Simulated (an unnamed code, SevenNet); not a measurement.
# How well does each level of theory give the equilibrium volume per atom of 1T (CdI2-type) PdTe2?

Reference value: 24.14 Å³/atom (measured, temperature not stated, not corrected to a static lattice, from a published cell, temperature and pressure not stated; as tabulated in Pelayo et al. (2023), arXiv:2312.15371).

Task: Put these levels in order of the equilibrium volume per atom that they give for 1T (CdI2-type) PdTe2, smallest first: PBE (unnamed code), PBE-D3(BJ) (unnamed code), SevenNet-0 (SevenNet).

Result: PBE-D3(BJ) (23.86 Å³/atom), PBE (25.31 Å³/atom), SevenNet-0 (25.64 Å³/atom)

Differences against the reference: SevenNet-0 +6.2 %, PBE +4.8 %, PBE-D3(BJ) -1.2 %.

The measured value isn't corrected to a static lattice, so vibrations enter the comparison. A static lattice is as a rule a little smaller than the measured one.  PBE: the cell comes from a level without a dispersion term, which matters for the spacing of layers, chains or molecules. Cutoffs and k meshes differ between the levels. The unnamed code's density-functional and Hartree–Fock values are scalar-relativistic unless marked +SOC, with PAW data made under PBE.

Machine-learned potentials (SevenNet-0) are trained on DFT data, which may include these solids.

Differences are worked out from the printed values.
